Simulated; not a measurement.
PtS2:
```yaml
crystal:
  lattice:
    - [3.58278, 0.00000, 0.00000]
    - [-1.79139, 3.10278, 0.00000]
    - [0.00000, 0.00000, 4.66838]
  atoms:
    - { symbol: Pt, position: [0.00000, 0.00000, 0.00000] }
    - { symbol: S, position: [0.33333, 0.66667, 0.25841] }
    - { symbol: S, position: [0.66667, 0.33333, 0.74159] }
```

Relaxed with PBE+D3(BJ). Special points in fractions of this cell's reciprocal vectors: Γ (0.000, 0.000, 0.000); M (0.500, 0.000, 0.000); K (0.333, 0.333, 0.000); A (0.000, 0.000, 0.500); L (0.500, 0.000, 0.500); H (0.333, 0.333, 0.500).

List the band energies nearest the Fermi level at these points for PBE+D3(BJ) (plane waves, PAW).

In eV from the Fermi level; about four levels below and three above (degenerate sets whole), none deeper than 8.9 eV; points with the same levels are listed once.

| k | below | above |
|---|---|---|
| Γ | -4.27 -4.27 -2.51 -1.63 -1.63 | 0.01 1.14 1.14 |
| M | -4.08 -3.62 -3.53 -2.98 | 0.73 2.26 5.20 |
| K | -4.02 -2.84 -1.93 -1.93 | 0.15 0.15 4.37 |
| A | -3.31 -2.16 -2.16 -1.55 | 2.22 2.22 5.24 |
| L | -3.65 -3.27 -3.22 -1.57 | 0.75 1.60 4.81 |
| H | -4.66 -3.83 -2.58 -2.58 | 1.96 1.96 6.64 |

Space group P-3m1 (CdI2 type). The PBE+D3(BJ) relaxation kept the symmetry of its start; of distortions, only those at the zone centre were tested. No spin polarisation was allowed. The measured gap is 0.70 eV (bulk, cited; temperature not stated; as given in Two-dimensional noble-metal chalcogenides and phosphochalcogenides, Angew. Chem. Int. Ed. (2020), anie201914886, PMC7463173), which this level misses. The Fermi level of a semimetal is unsure by some 0.05 eV on such meshes. Scalar-relativistic: spin–orbit coupling is off unless named, which matters more the heavier the elements.

Potentials: the later of the program's two PAW sets.
